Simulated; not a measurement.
# AlCCl (quintet): inputs that go wrong

3 inputs are run for AlCCl (quintet) as typed; the log has to tell whether the result can be used and what must change.

Method: the settings change from run to run; program: unnamed code, Gaussian basis.

20 further runs of the same task are left out: 8 that didn't finish, 12 set aside as unsound or not needed.

### 1 The system

The geometry is a PBE0/def2-TZVP stationary point (not a proven minimum) of the parent state, kept for this charge and spin.

3 atoms, charge 0, spin multiplicity 5.

Atoms are counted from 1 here; the program's logs count them from 0.

Bond lengths: Al1–C2 1.945 Å, C2–Cl3 1.645 Å. Angles: Al1–C2–Cl3 180.0°.

### 2 Input 1

File in.yaml:

```yaml
crystal:
  periodic: [false, false, false]
  atoms:
    - {symbol: Al, position_ang: [0.000000, 0.000000, 1.845217]}
    - {symbol: C, position_ang: [0.000000, 0.000000, -0.099904]}
    - {symbol: Cl, position_ang: [0.000000, 0.000000, -1.745313]}
basis:
  gaussian: {orbitals: "6-31G*"}
magnetization: {spin_polarized: true, initial_magnetization: 5}
correlation: {method: mp2, electrons: valence}
accuracy: high
```

On the command line:

```console
dft run in.yaml --threads 1 --pin off --events-out ev --progress --plain --max-ram 2393MiB
```

The program printed:

```text
Error: a molecule whose nuclei and cores have a total charge of 36 cannot have a net charge of 0 together with 5 unpaired electrons
```

Wall time 0.03 s (1 thread of Arm Neoverse V1, shared host).

Diagnosis: The run was refused. The number of unpaired electrons doesn't fit the electron count. To mend it, make charge and initial_magnetization agree.

### 3 Input 2

File in.yaml:

```yaml
crystal:
  periodic: [false, false, false]
  atoms:
    - {symbol: Al, position_ang: [0.000000, 0.000000, 1.845217]}
    - {symbol: C, position_ang: [0.000000, 0.000000, -0.099904]}
    - {symbol: Cl, position_ang: [0.000000, 0.000000, -1.745313]}
basis:
  gaussian: {orbitals: cc-pVDZ}
magnetization: {spin_polarized: false, initial_magnetization: 4}
correlation: {method: sc_nevpt2, electrons: valence, active_space: {window: {electrons: 6, orbitals: 6}, states: [{multiplicity: 5, irrep: T2g, weights: [1]}]}}
```

Launched as before.

The program printed:

```text
Functional definition: HF
  name "HF"
  cite "Fock, Z. Phys. 61, 126 (1930) doi:10.1007/BF01340294"
  parent pbe
  exchange = exact_x
  correlation = 0
931 factors; integrals over basis functions are off by at most 1.2e-7 eV
mean field evaluation 1: about -20110.7052 eV, gradient 1.0e1 eV
mean field evaluation 2: about -20110.7104 eV, gradient 1.0e1 eV
mean field evaluation 4: about -20112.2646 eV, gradient 1.7e0 eV
mean field evaluation 8: about -20112.3023 eV, gradient 6.1e-4 eV
mean field evaluation 16: about -20112.3023 eV, gradient 3.9e-5 eV
mean field -20112.30230801 eV, -739.1134772112 hartree, gradient 3.1e-6 eV, S^2 6.000000; 2 other end points of the search recorded, 0 dependent functions left out
reference -20112.30230801 eV, -739.1134772112 hartree; 20, 16 occupied and 30, 34 virtual orbitals, 931 factors
Error: the irrep T2g is not accepted for these orbitals, which take A1, B1, B2, A2, or 1 to 4
```

Wall time 1.1 s (1 thread of Arm Neoverse V1, shared host).

What is wrong: The run stopped with an error. The symmetry label isn't in the molecule's group. To mend it, name an irrep that the log lists.

### 4 Input 3

File in.yaml:

```yaml
crystal:
  periodic: [false, false, false]
  atoms:
    - {symbol: Al, position_ang: [0.000000, 0.000000, 1.845217]}
    - {symbol: C, position_ang: [0.000000, 0.000000, -0.099904]}
    - {symbol: Cl, position_ang: [0.000000, 0.000000, -1.745313]}
basis:
  gaussian: {orbitals: STO-3G}
magnetization: {spin_polarized: false, initial_magnetization: 4}
correlation: {method: fic_mrcisd_q, electrons: all, active_space: {window: {electrons: 6, orbitals: 6}, states: [{multiplicity: 5, weights: []}]}}
```

Same command.

The program printed:

```text
Error: set 0 has no weights, but each of its states needs one positive weight
```

Wall time 0.03 s (1 thread of Arm Neoverse V1, shared host).

**Diagnosis.** The run was refused. The list of states asked for (weights, spin or count) can't be met. To mend it, mend what the message names.

### 5 Summary

| input | level | ended | cause | time |
| --- | --- | --- | --- | --- |
| 1 | MP2 on UHF/6-31G* | refused | the number of unpaired electrons doesn't fit the electron count | 0.03 s |
| 2 | NEVPT2(6,6)/cc-pVDZ | stopped by an error | the symmetry label isn't in the molecule's group | 1.1 s |
| 3 | MRCISD+Q(6,6)/STO-3G | refused | the list of states asked for (weights, spin or count) can't be met | 0.03 s |

2 refused, 1 stopped by an error.
